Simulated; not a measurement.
# AlBH (doublet): inputs that go wrong at distance B1–Al2 = 1.843 Å

2 inputs are run for AlBH (doublet) as typed; the log has to tell whether the result can be used and what must change.

Program: an electronic-structure code, Gaussian basis. Level of theory: the settings change from run to run. These are calculated values, not measurements.

30 further runs of the same task are left out: 1 for a known fault of the program, 20 that didn't finish, 9 set aside as unsound or not needed.

## 1. The geometry

The geometry derives from a PBE0/def2-TZVP stationary point (not a proven minimum). One bond is set to the value named and the two fragments are kept rigid.

3 atoms, charge 0, spin multiplicity 2.

Atoms are counted from 1 here; the program's logs count them from 0.

Bond lengths: B1–Al2 1.843 Å, Al2–H3 1.601 Å. Angles: B1–Al2–H3 125.0°.

Coordinates:

```xyz
3
charge 0, multiplicity 2
B     0.0000   -0.1197    1.3485
Al    0.0000    0.0894   -0.4826
H     0.0000   -1.1100   -1.5435
```

## 2. Input 1

in.yaml

```yaml
crystal:
  periodic: [false, false, false]
  atoms:
    - {symbol: B, position_ang: [0.000000, -0.119676, 1.348457]}
    - {symbol: Al, position_ang: [0.000000, 0.089420, -0.482643]}
    - {symbol: H, position_ang: [0.000000, -1.110050, -1.543462]}
basis:
  gaussian: {orbitals: def2-SVPD}
magnetization: {spin_polarized: false, initial_magnetization: 1}
correlation: {method: sc_nevpt2, electrons: outside_noble_gas, active_space: {window: {electrons: 3, orbitals: 3}, states: [{multiplicity: 2, weights: [-1, 1]}]}}
```

Command:

```
dft run in.yaml --threads 1 --pin off --events-out ev --progress --plain --max-ram 2393MiB
```

Standard output:

```text
Error: set 0 asks for 2 states and needs as many positive weights; it has [-1.0, 1.0]
```

It took 0.03 s on 1 thread of Arm Neoverse V1, shared host.

What is wrong: The run was refused. The list of states asked for (weights, spin or count) can't be met. Fix: mend what the message names.

## 3. Input 2

in.yaml

```yaml
crystal:
  periodic: [false, false, false]
  atoms:
    - {symbol: B, position_ang: [0.000000, -0.119676, 1.348457]}
    - {symbol: Al, position_ang: [0.000000, 0.089420, -0.482643]}
    - {symbol: H, position_ang: [0.000000, -1.110050, -1.543462]}
basis:
  gaussian: {orbitals: "6-31G*"}
magnetization: {spin_polarized: false, initial_magnetization: 1}
correlation: {method: sc_nevpt2, electrons: outside_noble_gas, active_space: {window: {electrons: 3, orbitals: 3}, states: [{multiplicity: 3, weights: [1, 1, 1, 1, 1, 1, 1, 1, 1, 1, 1, 1, 1, 1, 1, 1, 1, 1, 1, 1, 1, 1, 1, 1, 1, 1, 1, 1, 1, 1]}]}}
scf: {lower_state_search: light}
```

The command is unchanged.

Standard output:

```text
Functional definition: HF
  name "HF"
  cite "Fock, Z. Phys. 61, 126 (1930) doi:10.1007/BF01340294"
  parent pbe
  exchange = exact_x
  correlation = 0
606 factors; integrals over basis functions are off by at most 1.8e-7 eV
mean field evaluation 1: about -7262.8693 eV, gradient 8.7e0 eV
mean field evaluation 2: about -7262.8860 eV, gradient 8.7e0 eV
mean field evaluation 4: about -7263.6585 eV, gradient 1.6e0 eV
mean field evaluation 8: about -7263.6974 eV, gradient 2.1e-1 eV
mean field evaluation 16: about -7263.7077 eV, gradient 2.6e-1 eV
mean field evaluation 32: about -7263.9074 eV, gradient 2.2e-6 eV
mean field evaluation 64: about -7263.1302 eV, gradient 1.7e-6 eV
mean field evaluation 96: about -7263.9070 eV, gradient 9.6e-2 eV
mean field evaluation 128: about -7263.5930 eV, gradient 3.8e0 eV
mean field evaluation 160: about -7263.1302 eV, gradient 2.5e-3 eV
mean field evaluation 192: about -7263.6995 eV, gradient 7.5e-2 eV
mean field -7263.90739203 eV, -266.9436730040 hartree, gradient 1.8e-6 eV, S^2 0.750000; 15 other end points of the search recorded, 0 dependent functions left out
reference -7263.90739203 eV, -266.9436730040 hartree; 10, 9 occupied and 26, 27 virtual orbitals, 606 factors
Error: 3 electrons in 3 orbitals have no state of multiplicity 3
```

Wall time 1.1 s (1 thread of Arm Neoverse V1, shared host).

**Diagnosis.** The run stopped with an error. The list of states asked for (weights, spin or count) can't be met. Cure: mend what the message names.

## 4. How the runs ended

| input | level | ended | cause | time |
| --- | --- | --- | --- | --- |
| 1 | NEVPT2(3,3)/def2-SVPD | refused | the list of states asked for (weights, spin or count) can't be met | 0.03 s |
| 2 | NEVPT2(3,3)/6-31G* | stopped by an error | the list of states asked for (weights, spin or count) can't be met | 1.1 s |

1 refused, 1 stopped by an error.
